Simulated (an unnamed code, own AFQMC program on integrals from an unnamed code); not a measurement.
# AlCl (triplet): quantum Monte Carlo beside coupled cluster as a fragment species, def2-TZVP

Aim: compute AlCl (triplet) with auxiliary-field quantum Monte Carlo on the same integrals as coupled cluster, and set the energies side by side.

Computed with the unnamed code, Gaussian basis, and an in-house AFQMC program on its integrals; all values are calculated. Level: def2-TZVP, frozen cores.

The runs, in order: PBE (unrestricted); r2SCAN (unrestricted); PBE0 (unrestricted); B3LYP (unrestricted); wB97M-V (unrestricted); CCSD(T) on UHF; B2PLYP (unrestricted); CCSDT(Q) on UHF; CCSD(T) on UHF; CCSD(T) on UHF; Phaseless AFQMC, CISD trial on UHF.

## (1) The geometry

The geometry is a PBE0/def2-SVP stationary point (not a proven minimum).

2 atoms, charge 0, spin multiplicity 3.

Atoms are counted from 1 here; the program's logs count them from 0.

Bond lengths: Al1–Cl2 2.125 Å.

As a file:

```
Al    0.0128    0.2022    0.0294
Cl   -0.1203   -1.8964   -0.2753
```

## (2) PBE (unrestricted)

File in.yaml:

```yaml
crystal:
  periodic: [false, false, false]
  atoms:
    - {symbol: Al, position_ang: [0.012825, 0.202163, 0.029356]}
    - {symbol: Cl, position_ang: [-0.120305, -1.896433, -0.275306]}
basis:
  gaussian: {orbitals: def2-TZVP}
magnetization: {spin_polarized: true, initial_magnetization: 2}
hamiltonian: {xc: {name: PBE}}
output: {orbitals: {seedname: orbitals}}
```

Command:

```sh
$ dft run in.yaml --threads 1 --pin off --events-out ev --progress --plain --max-ram 8192MiB --backend cpu
```

The program printed:

```text
Functional definition: PBE
  name "PBE"
  cite "Perdew, Burke & Ernzerhof, Phys. Rev. Lett. 77, 3865 (1996) doi:10.1103/PhysRevLett.77.3865"
  parent pbe
  parameter kappa = 0.804
  parameter beta = 0.06672455060314922
  exchange = pbe_x(kappa = kappa, mu = beta*pi^2/3)
  correlation = pbe_c(beta = beta)
515 factors; their error is unknown
mean field evaluation 1: about -19108.9813 eV, gradient 1.2e1 eV
mean field evaluation 2: about -19106.2918 eV, gradient 2.4e1 eV
mean field evaluation 4: about -19109.8428 eV, gradient 1.0e0 eV
mean field evaluation 8: about -19109.8445 eV, gradient 4.1e-2 eV
mean field evaluation 16: about -19103.7116 eV, gradient 1.7e1 eV
mean field evaluation 32: about -19106.0915 eV, gradient 5.3e-1 eV
mean field -19109.84448035 eV, -702.2738315350 hartree, gradient 3.0e-5 eV, S^2 2.001592; 4 other end points of the search recorded, 0 dependent functions left out
reference -19109.84451022 eV, -702.2738326326 hartree; 16, 14 occupied and 58, 60 virtual orbitals, 515 factors
Total energy: -19109.84451022 eV, -702.2738326326 hartree
```

Run time: 2.9 s. Hardware: 1 thread of AMD EPYC 7R13 (Zen 3), shared host; peak memory 1.7 GiB.

From the report: ⟨S²⟩ of the determinant 2.002 (pure triplet: 2.00).

## (3) r2SCAN (unrestricted)

Edit in.yaml of step 2 so:

```diff
@@ -8,3 +8,2 @@
 magnetization: {spin_polarized: true, initial_magnetization: 2}
-hamiltonian: {xc: {name: PBE}}
-output: {orbitals: {seedname: orbitals}}
+hamiltonian: {xc: {name: r2SCAN}}
```

Launched as before.

The program printed:

```text
Functional definition: r2SCAN
  name "r2SCAN"
  cite "Furness, Kaplan, Ning, Perdew & Sun, J. Phys. Chem. Lett. 11, 8208 (2020) doi:10.1021/acs.jpclett.0c02405"
  cite "Furness, Kaplan, Ning, Perdew & Sun, J. Phys. Chem. Lett. 11, 9248 (2020) doi:10.1021/acs.jpclett.0c03077"
  parent r2scan
  parameter k0 = 0.174
  parameter k1 = 0.065
  parameter a1 = 4.9479
  exchange = r2scan_x(k0 = k0, k1 = k1, a1 = a1)
  correlation = r2scan_c
515 factors; their error is unknown
mean field evaluation 1: about -19116.3893 eV, gradient 1.1e1 eV
mean field evaluation 2: about -19115.4743 eV, gradient 1.7e1 eV
mean field evaluation 4: about -19117.1823 eV, gradient 8.8e-1 eV
mean field evaluation 8: about -19117.1808 eV, gradient 5.1e-3 eV
mean field evaluation 16: about -19117.1216 eV, gradient 2.3e0 eV
mean field -19117.18077826 eV, -702.5434355104 hartree, gradient 3.4e-5 eV, S^2 2.002426; 1 other end points of the search recorded, 0 dependent functions left out
reference -19117.18079076 eV, -702.5434359700 hartree; 16, 14 occupied and 58, 60 virtual orbitals, 515 factors
Total energy: -19117.18079076 eV, -702.5434359700 hartree
```

Run time: 3.6 s. Hardware: 1 thread of AMD EPYC 7R13 (Zen 3), shared host; peak memory 1.7 GiB.

From the report: ⟨S²⟩ of the determinant 2.002 (pure triplet: 2.00).

## (4) PBE0 (unrestricted)

Edit in.yaml of step 3 so:

```diff
@@ -8,2 +8,3 @@
 magnetization: {spin_polarized: true, initial_magnetization: 2}
-hamiltonian: {xc: {name: r2SCAN}}
+hamiltonian: {xc: {name: PBE0}}
+output: {orbitals: {seedname: orbitals}}
```

The command is unchanged.

The program printed:

```text
Functional definition: PBE0
  name "PBE0"
  cite "Adamo & Barone, J. Chem. Phys. 110, 6158 (1999) doi:10.1063/1.478522"
  cite "Perdew, Burke & Ernzerhof, Phys. Rev. Lett. 77, 3865 (1996) doi:10.1103/PhysRevLett.77.3865"
  parent pbe
  parameter a = 0.25
  parameter kappa = 0.804
  parameter beta = 0.06672455060314922
  exchange = (1 - a)*pbe_x(kappa = kappa, mu = beta*pi^2/3) + a*exact_x
  correlation = pbe_c(beta = beta)
547 factors; their error is unknown
mean field evaluation 1: about -19110.6684 eV, gradient 9.9e0 eV
mean field evaluation 2: about -19110.5607 eV, gradient 1.2e1 eV
mean field evaluation 4: about -19111.4026 eV, gradient 6.5e-1 eV
mean field evaluation 8: about -19111.4575 eV, gradient 8.6e-3 eV
mean field evaluation 16: about -19111.4591 eV, gradient 8.5e-2 eV
mean field -19111.45748574 eV, -702.3331083897 hartree, gradient 8.1e-5 eV, S^2 2.001743; 1 other end points of the search recorded, 0 dependent functions left out
reference -19111.45750828 eV, -702.3331092180 hartree; 16, 14 occupied and 58, 60 virtual orbitals, 547 factors
Total energy: -19111.45750828 eV, -702.3331092180 hartree
```

Wall time 2.1 s (1 thread of AMD EPYC 7R13 (Zen 3), shared host); peak memory 1.7 GiB.

From the report: ⟨S²⟩ of the determinant 2.002 (pure triplet: 2.00).

## (5) B3LYP (unrestricted)

Edit in.yaml of step 4 so:

```diff
@@ -8,3 +8,2 @@
 magnetization: {spin_polarized: true, initial_magnetization: 2}
-hamiltonian: {xc: {name: PBE0}}
-output: {orbitals: {seedname: orbitals}}
+hamiltonian: {xc: {name: B3LYP}}
```

The command is unchanged.

The program printed, shortened:

```text
Functional definition: B3LYP
  name "B3LYP"
  cite "Stephens, Devlin, Chabalowski & Frisch, J. Phys. Chem. 98, 11623 (1994) doi:10.1021/j100096a001"
  cite "Becke, Phys. Rev. A 38, 3098 (1988) doi:10.1103/PhysRevA.38.3098"
  cite "Lee, Yang & Parr, Phys. Rev. B 37, 785 (1988) doi:10.1103/PhysRevB.37.785"
  cite "Vosko, Wilk & Nusair, Can. J. Phys. 58, 1200 (1980) doi:10.1139/p80-159"
[...]
522 factors; their error is unknown
[...]
mean field -19119.53273597 eV, -702.6298683623 hartree, gradient 1.2e-5 eV, S^2 2.001549; 1 other end points of the search recorded, 0 dependent functions left out
reference -19119.53291245 eV, -702.6298748478 hartree; 16, 14 occupied and 58, 60 virtual orbitals, 522 factors
Total energy: -19119.53291245 eV, -702.6298748478 hartree
```

It took 1.9 s on 1 thread of AMD EPYC 7R13 (Zen 3), shared host; peak memory 1.7 GiB.

From the report: ⟨S²⟩ of the determinant 2.002 (pure triplet: 2.00).

## (6) wB97M-V (unrestricted)

Edit in.yaml of step 5 so:

```diff
@@ -8,2 +8,3 @@
 magnetization: {spin_polarized: true, initial_magnetization: 2}
-hamiltonian: {xc: {name: B3LYP}}
+hamiltonian: {xc: {name: wB97M-V}}
+output: {orbitals: {seedname: orbitals}}
```

Launched as before.

The program printed, shortened:

```text
Functional definition: wB97M-V
  name "wB97M-V"
  cite "Mardirossian & Head-Gordon, J. Chem. Phys. 144, 214110 (2016) doi:10.1063/1.4952647"
  cite "Becke, J. Chem. Phys. 107, 8554 (1997) doi:10.1063/1.475007"
  cite "Vydrov & Van Voorhis, J. Chem. Phys. 133, 244103 (2010) doi:10.1063/1.3521275"
  # Of w^i u^j: cxij and so on, Table III.
[...]
  gx(w, u) = 1 - cx + cx01*u + cx10*w
  gss(w, u) = css00 + css04*u^4 + css10*w + css20*w^2 + css43*w^4*u^3
  gos(w, u) = cos00 + cos10*w + (cos20 + cos21*u)*w^2 + (cos60 + cos61*u)*w^6
[...]
      + integral(e_c_pw_mod_opposite_spin*gos(b97_w_opposite, b97_u_opposite)) + vv10(b, c)
522 factors; their error is unknown
102 factors; integrals over basis functions are off by at most 6.5e-5 eV
[...]
mean field -19117.31642758 eV, -702.5484205310 hartree, gradient 2.7e-5 eV, S^2 2.001250; 0 other end points of the search recorded, 0 dependent functions left out
reference -19117.31645784 eV, -702.5484216431 hartree; 16, 14 occupied and 58, 60 virtual orbitals, 522 factors
Total energy: -19117.31645784 eV, -702.5484216431 hartree
```

Wall time 4.9 s (1 thread of AMD EPYC 7R13 (Zen 3), shared host); peak memory 1.7 GiB.

From the report: ⟨S²⟩ of the determinant 2.001 (pure triplet: 2.00).

## (7) CCSD(T) on UHF

Edit in.yaml of step 6 so:

```diff
@@ -8,3 +8,2 @@
 magnetization: {spin_polarized: true, initial_magnetization: 2}
-hamiltonian: {xc: {name: wB97M-V}}
-output: {orbitals: {seedname: orbitals}}
+correlation: {method: ccsd_t, electrons: outside_noble_gas, hamiltonian_folder: ham}
```

Command:

```sh
$ dft run in.yaml --threads 1 --pin off --events-out ev --progress --plain --max-ram 24576MiB --backend cuda --devices 0, --max-vram 18GiB
```

The program printed, shortened:

```text
Functional definition: HF
  name "HF"
  cite "Fock, Z. Phys. 61, 126 (1930) doi:10.1007/BF01340294"
  parent pbe
[...]
442 factors; integrals over basis functions are off by at most 1.4e-3 eV
[...]
mean field -19086.62661547 eV, -701.4205907382 hartree, gradient 1.7e-6 eV, S^2 2.002774; 3 other end points of the search recorded, 0 dependent functions left out
determinant -19086.62661547 eV, -701.4205907382 hartree, with singles and doubles -19093.00696276 eV, -701.6550641764 hartree
determinant -19083.75139128 eV, -701.3149281984 hartree, with singles and doubles -19090.42635687 eV, -701.5602286593 hartree
10 core orbitals not correlated: weight in the atoms' cores, before any rotation towards them, 1.000 or more for the frozen orbitals, at most 0.000 for the correlated occupied ones
reference -19086.62661547 eV, -701.4205907382 hartree; 6, 4 occupied and 58, 60 virtual orbitals, 442 factors
second order -5.80314622 eV of doubles, -0.00000000 eV of singles
cycle   1  -6.36150643 eV  change   -2.2e-1 eV  update   1.9e-2
[...]
cycle   9  -6.38209629 eV  change    4.0e-6 eV  update   9.4e-6
perturbative correction -0.27735426 eV, -0.0101925810 hartree
Total energy: -19093.28606601 eV, -701.6653210318 hartree
```

Run time: 16 s. Hardware: 1 × NVIDIA H100 80GB HBM3 with 1 thread of AMD EPYC 7R13 (Zen 3), shared host; peak host memory 1.7 GiB.

From the report: ⟨S²⟩ of the determinant 2.003 (pure triplet: 2.00); correlation -6.6595 eV; T1 0.015; largest double amplitude 0.04.

This run also writes the integrals to the folder ham.

## (8) B2PLYP (unrestricted)

Edit in.yaml of step 7 so:

```diff
@@ -8,2 +8,3 @@
 magnetization: {spin_polarized: true, initial_magnetization: 2}
-correlation: {method: ccsd_t, electrons: outside_noble_gas, hamiltonian_folder: ham}
+hamiltonian: {xc: {name: B2PLYP}}
+correlation: {electrons: outside_noble_gas}
```

Command:

```sh
$ dft run in.yaml --threads 1 --pin off --events-out ev --progress --plain --max-ram 8192MiB --backend cpu
```

The program printed, shortened:

```text
Functional definition: B2PLYP
  name "B2PLYP"
  cite "Grimme, J. Chem. Phys. 124, 034108 (2006) doi:10.1063/1.2148954"
  cite "Becke, Phys. Rev. A 38, 3098 (1988) doi:10.1103/PhysRevA.38.3098"
  cite "Lee, Yang & Parr, Phys. Rev. B 37, 785 (1988) doi:10.1103/PhysRevB.37.785"
[...]
442 factors; integrals over basis functions are off by at most 1.4e-3 eV
[...]
mean field -19109.91561637 eV, -702.2764457357 hartree, gradient 5.3e-6 eV, S^2 2.002352; 0 other end points of the search recorded, 0 dependent functions left out
10 core orbitals not correlated: weight in the atoms' cores, before any rotation towards them, 1.000 or more for the frozen orbitals, at most 0.000 for the correlated occupied ones
reference -19109.91572821 eV, -702.2764498456 hartree; 6, 4 occupied and 58, 60 virtual orbitals, 442 factors
second order -7.19055256 eV of doubles, -0.00000000 eV of singles
Total energy: -19111.85717740 eV, -702.3477967874 hartree
```

Run time: 2.1 s. Hardware: 1 thread of AMD EPYC 7R13 (Zen 3), shared host; peak memory 1.7 GiB.

From the report: ⟨S²⟩ of the determinant 2.002 (pure triplet: 2.00).

[end of part 1 of 2]
